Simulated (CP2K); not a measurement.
# OCS (carbonyl sulfide) at BLYP-D3(BJ)/DZVP-MOLOPT-SR-GTH (core potential)

What is the vertical singlet–triplet gap of OCS (carbonyl sulfide) at BLYP-D3(BJ)/DZVP-MOLOPT-SR-GTH (core potential)? 

The calculation is run with CP2K 2026.2.

3 further runs of the same task are left out: 1 that didn't finish, 2 set aside as unsound or not needed.

**The experiment to reproduce.**

NIST CCCBDB quotes, for the gas: dipole moment 0.71 D.

How close the calculation comes is told below.

### Step 1. The structure to begin with

The species is OCS (3 atoms), meant as a singlet with charge 0. As SMILES, `O=C=S`. Geometry: relaxed at PBE0-D4/def2-TZVP.

Bond lengths: O1–C2 1.152 Å, C2–S3 1.558 Å. Angles: O1–C2–S3 180.0°.

### Step 2. A single-point energy at BLYP-D3(BJ)/DZVP-MOLOPT-SR-GTH (core potential)

molecule.inp

```
&GLOBAL
 PROJECT molecule
 RUN_TYPE ENERGY
 PRINT_LEVEL MEDIUM
&END GLOBAL

&FORCE_EVAL
 METHOD QS
 &DFT
  BASIS_SET_FILE_NAME BASIS_MOLOPT
  POTENTIAL_FILE_NAME GTH_POTENTIALS
  CHARGE 0
  MULTIPLICITY 1
  &QS
   METHOD GPW
   EPS_DEFAULT 1.0E-10
  &END QS
  &MGRID
   CUTOFF 400
   REL_CUTOFF 50
   NGRIDS 4
  &END MGRID
  &POISSON
   PERIODIC NONE
   POISSON_SOLVER MULTIPOLE
  &END POISSON
  &SCF
   SCF_GUESS ATOMIC
   EPS_SCF 1.0E-06
   MAX_SCF 150
   ADDED_MOS 5
   &DIAGONALIZATION
    ALGORITHM STANDARD
   &END DIAGONALIZATION
   &MIXING
    METHOD BROYDEN_MIXING
    ALPHA 0.2
    NBUFFER 4
   &END MIXING
  &END SCF
  &XC
   &XC_FUNCTIONAL BLYP
   &END XC_FUNCTIONAL
   &VDW_POTENTIAL
    POTENTIAL_TYPE PAIR_POTENTIAL
    &PAIR_POTENTIAL
     TYPE DFTD3(BJ)
     PARAMETER_FILE_NAME dftd3.dat
     REFERENCE_FUNCTIONAL BLYP
     R_CUTOFF 15
    &END PAIR_POTENTIAL
   &END VDW_POTENTIAL
  &END XC
  &PRINT
   &MOMENTS
    PERIODIC F
    REFERENCE COM
    MAX_MOMENT 1
   &END MOMENTS
   &MO ON
    ENERGIES T
    OCCUPATION_NUMBERS T
    NDIGITS 6
    &EACH
     QS_SCF 0
    &END EACH
    ADD_LAST NUMERIC
   &END MO
   &HIRSHFELD OFF
   &END HIRSHFELD
  &END PRINT
 &END DFT
 &SUBSYS
  &CELL
   ABC [angstrom] 8.9 8.4 8.2
   PERIODIC NONE
  &END CELL
  &COORD
   UNIT bohr
   O      1.7423086     1.2933475     1.1001041
   C      0.1828121     0.1356823     0.1154245
   S     -1.9251018    -1.4290298    -1.2155285
  &END COORD
  &TOPOLOGY
   &CENTER_COORDINATES
   &END CENTER_COORDINATES
  &END TOPOLOGY
  &KIND O
   BASIS_SET DZVP-MOLOPT-SR-GTH-q6
   POTENTIAL GTH-BLYP-q6
  &END KIND
  &KIND C
   BASIS_SET DZVP-MOLOPT-SR-GTH-q4
   POTENTIAL GTH-BLYP-q4
  &END KIND
  &KIND S
   BASIS_SET DZVP-MOLOPT-SR-GTH-q6
   POTENTIAL GTH-BLYP-q6
  &END KIND
 &END SUBSYS
&END FORCE_EVAL
```

On the command line:

```console
$ OMP_NUM_THREADS=1 cp2k.psmp -i molecule.inp -o molecule.out
```

The program printed:

```text
CP2K| version string:                                       CP2K version 2026.2
[...]
 GLOBAL| Method name                                                        CP2K
[...]
 GLOBAL| Run type                                                         ENERGY
[...]
 DFT| Spin restricted Kohn-Sham (RKS) calculation                            RKS
 DFT| Multiplicity                                                             1
[...]
 DFT| Charge                                                                   0
[...]
 FUNCTIONAL| BECKE88:
 FUNCTIONAL| LYP:
[...]
 QS| Method:                                                                 GPW
[...]
 QS| Density cutoff [a.u.]:                                                200.0
[...]
 QS| Relative density cutoff [a.u.]:                                        25.0
[...]
                             - Atoms:                                          3
[...]
                             - Spherical basis functions:                     39
[...]
 Number of electrons:                                                         16
[...]
     1 NoMix/Diag. 0.20E+00    0.5     0.93652688       -31.6755974304 -3.17E+01
[...]
    22 Broy./Diag. 0.20E+00    0.6     0.00000037       -31.8514567868  6.84E-08
  *** SCF run converged in    22 steps ***
[...]
  Overlap energy of the core charge distribution:               0.00000228687785
  Self energy of the core charge distribution:                -79.25021093490408
  Core Hamiltonian energy:                                     21.44304301546507
  Hartree energy:                                              33.30421644381285
  Exchange-correlation energy:                                 -7.34474973525692
  Dispersion energy:                                           -0.00375786275051
  Total energy:                                               -31.85145678675574
[...]
                     Mulliken Population Analysis
 #  Atom  Element  Kind  Atomic population                           Net charge
       1     O        1          6.248569                             -0.248569
       2     C        2          3.729065                              0.270935
       3     S        3          6.022366                             -0.022366
 # Total charge                             16.000000                  0.000000
[...]
  Dipole moment [Debye]
    X= -0.7200483E+00 Y= -0.5335318E+00 Z= -0.4538657E+00  Total=      1.0045496
 ENERGY| Total FORCE_EVAL ( QS ) energy [hartree]            -31.851456786755744
[...]
```

Run time: 13 s. Hardware: 1 thread of Arm Neoverse V1, shared host; peak memory 0.78 GiB.

### Step 3. The triplet

qs.inp

```
&FORCE_EVAL
  METHOD QS
  &DFT
    BASIS_SET_FILE_NAME BASIS_MOLOPT
    POTENTIAL_FILE_NAME GTH_POTENTIALS
    MULTIPLICITY 3
    SPIN_POLARIZED T
    &QS
      METHOD GPW
      EPS_DEFAULT 1.0E-10
    &END QS
    &MGRID
      CUTOFF 400
      REL_CUTOFF 50
      NGRIDS 4
    &END MGRID
    &POISSON
      PERIODIC NONE
      POISSON_SOLVER MULTIPOLE
    &END POISSON
    &SCF
      SCF_GUESS ATOMIC
      EPS_SCF 1.0E-06
      MAX_SCF 40
      &OT
        MINIMIZER DIIS
        PRECONDITIONER FULL_ALL
      &END OT
      &OUTER_SCF
        EPS_SCF 1.0E-06
        MAX_SCF 10
      &END OUTER_SCF
    &END SCF
    &XC
      &XC_FUNCTIONAL BLYP
      &END XC_FUNCTIONAL
      &VDW_POTENTIAL
        POTENTIAL_TYPE PAIR_POTENTIAL
        &PAIR_POTENTIAL
          TYPE DFTD3(BJ)
          PARAMETER_FILE_NAME dftd3.dat
          REFERENCE_FUNCTIONAL BLYP
          R_CUTOFF 15
        &END PAIR_POTENTIAL
      &END VDW_POTENTIAL
    &END XC
    &PRINT
      &MOMENTS
        PERIODIC F
        REFERENCE COM
        MAX_MOMENT 1
      &END MOMENTS
      &MO_CUBES
        NLUMO 3
        NHOMO -1
        WRITE_CUBE F
      &END MO_CUBES
      &HIRSHFELD OFF
      &END HIRSHFELD
    &END PRINT
  &END DFT
  &SUBSYS
    &CELL
      ABC 8.9 8.4 8.2
      PERIODIC NONE
    &END CELL
    &COORD
      O      0.921990     0.684410     0.582150
      C      0.096740     0.071800     0.061080
      S     -1.018720    -0.756210    -0.643230
    &END COORD
    &TOPOLOGY
      &CENTER_COORDINATES
      &END CENTER_COORDINATES
    &END TOPOLOGY
    &KIND O
      BASIS_SET DZVP-MOLOPT-SR-GTH-q6
      POTENTIAL GTH-BLYP-q6
    &END KIND
    &KIND C
      BASIS_SET DZVP-MOLOPT-SR-GTH-q4
      POTENTIAL GTH-BLYP-q4
    &END KIND
    &KIND S
      BASIS_SET DZVP-MOLOPT-SR-GTH-q6
      POTENTIAL GTH-BLYP-q6
    &END KIND
  &END SUBSYS
&END FORCE_EVAL
&GLOBAL
  PROJECT_NAME qs
  RUN_TYPE ENERGY
  PRINT_LEVEL MEDIUM
&END GLOBAL
```

On the command line:

```console
$ OMP_NUM_THREADS=1 cp2k.psmp -i qs.inp -o qs.out
```

The program printed:

```text
CP2K| version string:                                       CP2K version 2026.2
[...]
 GLOBAL| Method name                                                        CP2K
[...]
 GLOBAL| Run type                                                         ENERGY
[...]
 DFT| Spin unrestricted (spin-polarized) Kohn-Sham calculation               UKS
 DFT| Multiplicity                                                             3
[...]
 DFT| Charge                                                                   0
[...]
 FUNCTIONAL| BECKE88:
 FUNCTIONAL| LYP:
[...]
 QS| Method:                                                                 GPW
[...]
 QS| Density cutoff [a.u.]:                                                200.0
[...]
 QS| Relative density cutoff [a.u.]:                                        25.0
[...]
                             - Atoms:                                          3
[...]
                             - Spherical basis functions:                     39
[...]
 Number of electrons:                                                          9
[...]
     1 OT DIIS     0.15E+00    0.9     0.14460266       -30.2597871967 -3.03E+01
[...]
    20 OT DIIS     0.15E+00    1.0     0.00000083       -31.6694127528  2.38E-09
  *** SCF run converged in    20 steps ***
[...]
  Overlap energy of the core charge distribution:               0.00000228687892
  Self energy of the core charge distribution:                -79.25021093490408
  Core Hamiltonian energy:                                     21.79970088200599
  Hartree energy:                                              33.19401528094881
  Exchange-correlation energy:                                 -7.40916240501570
  Dispersion energy:                                           -0.00375786275304
  Total energy:                                               -31.66941275283911
[...]
                     Mulliken Population Analysis
 #  Atom  Element  Kind  Atomic population (alpha,beta) Net charge  Spin moment
       1     O        1         3.347115     2.921898    -0.269013     0.425217
       2     C        2         2.231614     1.595267     0.173119     0.636347
       3     S        3         3.421271     2.482835     0.095894     0.938436
 # Total charge and spin        9.000000     7.000000    -0.000000     2.000000
[...]
  Dipole moment [Debye]
    X= -0.1288680E+01 Y= -0.9559660E+00 Z= -0.8138720E+00  Total=      1.7991542
[...]
 HOMO - LUMO gap [eV] :    0.754497
 ENERGY| Total FORCE_EVAL ( QS ) energy [hartree]            -31.669412752839108
[...]
```

Wall time 61 s (1 thread of Arm Neoverse V1, shared host); peak memory 0.7 GiB.

### Step 4. What came out

Level: BLYP-D3(BJ)/DZVP-MOLOPT-SR-GTH (core potential).

| quantity | value |
| --- | --- |
| singlet: total energy | -31.85146 Eh |
| singlet: dipole moment | 1.00 D |
| singlet: HOMO energy | -7.01 eV |
| singlet: LUMO energy | -1.38 eV |
| singlet: HOMO–LUMO gap | 5.63 eV |
| singlet: dispersion energy | -9.87 kJ/mol |
| triplet: total energy | -31.66941 Eh |
| triplet: dipole moment | 1.80 D |
| triplet: HOMO energy (highest over α and β) | -1.94 eV |
| triplet: dispersion energy | -9.87 kJ/mol |
| triplet: ⟨S²⟩ | 2.006 |
| vertical energy of the triplet above the singlet | 4.954 eV |

In words: At this shape the triplet lies 4.95 eV (114 kcal/mol) above the singlet. At BLYP-D3(BJ)/DZVP-MOLOPT-SR-GTH: The measured dipole moment is 0.71 D (NIST CCCBDB); the computed value is 0.29 D (41 %) too high.
